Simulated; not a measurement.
# C2H5NS: trial inputs and their diagnosis

Aim: try 3 inputs for C2H5NS as typed, read how each ends, and find what has to change.

Method: the settings change from run to run; program: unnamed code, Gaussian basis.

### 1 The relaxed structure

The structure was relaxed beforehand with PBE0-D4/def2-TZVP.

9 atoms, charge 0, spin multiplicity 1.

Atoms are counted from 1 here; the program's logs count them from 0.

Bond lengths: C1–N2 1.259 Å, C1–H5 1.099 Å, C1–H6 1.089 Å, N2–C3 1.437 Å, C3–S4 1.811 Å, C3–H7 1.091 Å, C3–H8 1.100 Å, S4–H9 1.343 Å. Angles: N2–C1–H5 123.3°, N2–C1–H6 119.3°, H5–C1–H6 117.4°, C1–N2–C3 117.6°, N2–C3–S4 111.7°, N2–C3–H7 108.8°, N2–C3–H8 113.6°, S4–C3–H7 109.0°, S4–C3–H8 104.9°, H7–C3–H8 108.7°, C3–S4–H9 95.9°.

### 2 Attempt 1

in.yaml reads:

```yaml
crystal:
  periodic: [false, false, false]
  atoms:
    - {symbol: C, position_ang: [-0.238789, 1.145525, -1.072238]}
    - {symbol: N, position_ang: [-0.743731, 0.303325, -0.194433]}
    - {symbol: C, position_ang: [0.261813, -0.810695, 0.346549]}
    - {symbol: S, position_ang: [0.549904, -0.775739, 1.916445]}
    - {symbol: H, position_ang: [1.002703, 1.280411, -1.303450]}
    - {symbol: H, position_ang: [-0.703683, 2.026466, -1.221009]}
    - {symbol: H, position_ang: [-0.244341, -1.654680, -0.113330]}
    - {symbol: H, position_ang: [1.139443, -0.748657, -0.158225]}
    - {symbol: H, position_ang: [-0.712382, -0.931258, 2.168620]}
basis:
  gaussian: {orbitals: def2-TZVPP, fitting: {mean_field: def2-universal-jkfit}, nuclear_model: gaussian}
hamiltonian: {xc: {name: PBE}, dispersion: d3bj}
relax: {f_tol: 0.001, max_steps: 2}
```

On the command line:

```bash
> dft run in.yaml --threads 2 --pin off --events-out ev --progress --plain --max-ram 4352MiB
```

The program printed:

```text
Functional definition: PBE
  name "PBE"
  cite "Perdew, Burke & Ernzerhof, Phys. Rev. Lett. 77, 3865 (1996) doi:10.1103/PhysRevLett.77.3865"
  parent pbe
  parameter kappa = 0.804
  parameter beta = 0.06672455060314922
  exchange = pbe_x(kappa = kappa, mu = beta*pi^2/3)
  correlation = pbe_c(beta = beta)
445 factors; integrals over basis functions are off by at most 1.3e0 eV
mean field evaluation 1: about -14460.2778 eV, gradient 6.6e1 eV
mean field evaluation 2: about -14418.7373 eV, gradient 1.4e2 eV
mean field evaluation 4: about -14469.9021 eV, gradient 1.8e1 eV
mean field evaluation 8: about -14470.5680 eV, gradient 1.2e-1 eV
mean field evaluation 16: about -14470.5686 eV, gradient 6.8e-5 eV
mean field -14470.56860691 eV, -531.7835878003 hartree, gradient 6.8e-5 eV, S^2 0.000000; 0 other end points of the search recorded, 0 dependent functions left out
the calculation of the forces begins
reference -14470.56864398 eV, -531.7835891625 hartree; 20, 20 occupied and 185, 185 virtual orbitals, 445 factors
relax step   1: F+E_penalty+E_count = -14470.74924117 eV  Δ(F+E_penalty+E_count) = +0.000e0 eV  max|allowed force component| = 5.974e0 eV/Å  Δτ_max = 0.0000 Å  (28 SCF iters, accepted)
these checks for a lower state are left out or cut short: starts, cluster_reference, orbital_swaps, neighbouring_geometries, increment
445 factors; integrals over basis functions are off by at most 1.3e0 eV
mean field -14471.86916437 eV, -531.8313824053 hartree, gradient 1.7e-5 eV, S^2 0.000000; 0 other end points of the search recorded, 0 dependent functions left out
the calculation of the forces begins
reference -14471.86920248 eV, -531.8313838058 hartree; 20, 20 occupied and 185, 185 virtual orbitals, 445 factors
relax step   2: F+E_penalty+E_count = -14472.04929913 eV  Δ(F+E_penalty+E_count) = -1.300e0 eV  max|allowed force component| = 4.007e0 eV/Å  Δτ_max = 0.1949 Å  (33 SCF iters, accepted)
Error: geometry relaxation did not converge after 2 steps: max|allowed force component| = 4.01e0 eV/Å (threshold 1.0e-3). Raise `relax.max_steps` over both its present limit and 2, loosen `relax.f_tol`, or start from a geometry closer to equilibrium. Where this run's directory can be resumed (`checkpoint.write`), a resume goes on for up to `relax.max_steps` more
```

Wall time 3.8 s (2 threads of Arm Neoverse V2, shared host).

**Diagnosis.** The run did not converge. The relaxation is allowed too few steps for its threshold. The start was also shaken off the relaxed geometry, so there is far to go. Cure: raise relax.max_steps.

### 3 Attempt 2

in.yaml reads:

```yaml
crystal:
  periodic: [false, false, false]
  atoms:
    - {symbol: C, position_ang: [-0.131974, 1.215095, -0.996760]}
    - {symbol: N, position_ang: [-0.652863, 0.322647, -0.278329]}
    - {symbol: C, position_ang: [0.185172, -0.767385, 0.140224]}
    - {symbol: S, position_ang: [0.451623, -0.756642, 1.931690]}
    - {symbol: H, position_ang: [0.919619, 1.196261, -1.314425]}
    - {symbol: H, position_ang: [-0.292136, -1.706807, -0.142110]}
    - {symbol: H, position_ang: [-0.292136, -1.706807, -0.142110]}
    - {symbol: H, position_ang: [1.194038, -0.738987, -0.296183]}
    - {symbol: H, position_ang: [-0.844504, -0.866747, 2.264249]}
basis:
  gaussian: {orbitals: def2-TZVP}
hamiltonian: {xc: {name: r2SCAN0}}
scf: {lower_state_search: light}
output: {forces: true}
```

Launched as before.

The program printed:

```text
Error: two nuclei lie on one point
```

It took 0.05 s on 2 threads of Arm Neoverse V2, shared host.

What is wrong: The program refused the input. One atom was put on top of another. The shortest distance is 0.00 Å (H6–H7), against 1.09 Å in the relaxed molecule. To mend it, restore the atom's position.

### 4 Attempt 3

in.yaml reads:

```yaml
crystal:
  periodic: [false, false, false]
  atoms:
    - {symbol: C, position_ang: [-0.290343, 2.673209, -2.192872]}
    - {symbol: N, position_ang: [-1.436299, 0.709823, -0.612324]}
    - {symbol: C, position_ang: [0.407379, -1.688247, 0.308494]}
    - {symbol: S, position_ang: [0.993570, -1.664613, 4.249717]}
    - {symbol: H, position_ang: [2.023162, 2.631775, -2.891736]}
    - {symbol: H, position_ang: [-1.628824, 4.524005, -2.916001]}
    - {symbol: H, position_ang: [-0.642699, -3.754975, -0.312642]}
    - {symbol: H, position_ang: [2.626884, -1.625772, -0.651602]}
    - {symbol: H, position_ang: [-1.857909, -1.906843, 4.981347]}
basis:
  gaussian: {orbitals: pcseg-2, final_grid: {core_spheres: 8, valence_spheres: 7, degree: 23}}
magnetization: {spin_polarized: true, initial_magnetization: 0}
hamiltonian: {xc: {name: r2SCAN50}}
output: {forces: true}
```

Same command.

The program printed:

```text
Functional definition: r2SCAN50
  name "r2SCAN50"
  cite "Bursch, Neugebauer, Ehlert & Grimme, J. Chem. Phys. 156, 134105 (2022) doi:10.1063/5.0086040"
  cite "Furness, Kaplan, Ning, Perdew & Sun, J. Phys. Chem. Lett. 11, 8208 (2020) doi:10.1021/acs.jpclett.0c02405"
  cite "Furness, Kaplan, Ning, Perdew & Sun, J. Phys. Chem. Lett. 11, 9248 (2020) doi:10.1021/acs.jpclett.0c03077"
  parent r2scan
  parameter a = 0.5
  parameter k0 = 0.174
  parameter k1 = 0.065
  parameter a1 = 4.9479
  exchange = (1 - a)*r2scan_x(k0 = k0, k1 = k1, a1 = a1) + a*exact_x
  correlation = r2scan_c
1103 factors; their error is unknown
mean field evaluation 1: about -14387.1572 eV, gradient 7.3e1 eV
mean field evaluation 2: about -13957.6596 eV, gradient 1.6e2 eV
mean field evaluation 4: about -14145.8923 eV, gradient 1.5e2 eV
mean field evaluation 8: about -14431.2995 eV, gradient 4.2e0 eV
mean field evaluation 16: about -14444.5341 eV, gradient 5.3e0 eV
mean field evaluation 32: about -14444.8566 eV, gradient 2.8e-2 eV
mean field evaluation 64: about -14442.8525 eV, gradient 2.2e0 eV
mean field evaluation 96: about -14445.5273 eV, gradient 5.0e-1 eV
mean field evaluation 128: about -14443.8270 eV, gradient 9.1e0 eV
mean field evaluation 160: about -14445.8596 eV, gradient 1.6e0 eV
mean field evaluation 192: about -14445.7626 eV, gradient 2.7e-4 eV
mean field evaluation 224: about -14445.8657 eV, gradient 2.5e-2 eV
Error: SIGTERM received: run cancelled behind 234 evaluations of the mean field
```

It took 91 s on 2 threads of Arm Neoverse V2, shared host.

Diagnosis: The run hit its time limit. The geometry is stretched to more than twice its size. The shortest distance is 2.40 Å (C1–H6), against 1.09 Å in the relaxed molecule. To mend it, use the relaxed coordinates.

### 5 Summary

| attempt | level | ended | cause | time |
| --- | --- | --- | --- | --- |
| 1 | PBE/def2-TZVPP | not converged | the relaxation is allowed too few steps for its threshold | 3.8 s |
| 2 | r2SCAN0/def2-TZVP | refused | one atom was put on top of another | 0.05 s |
| 3 | r2SCAN50/pcseg-2 | timeout | the geometry is stretched to more than twice its size | 91 s |

**Reading.** 1 not converged, 1 refused, 1 timeout. A refusal costs no computing time.
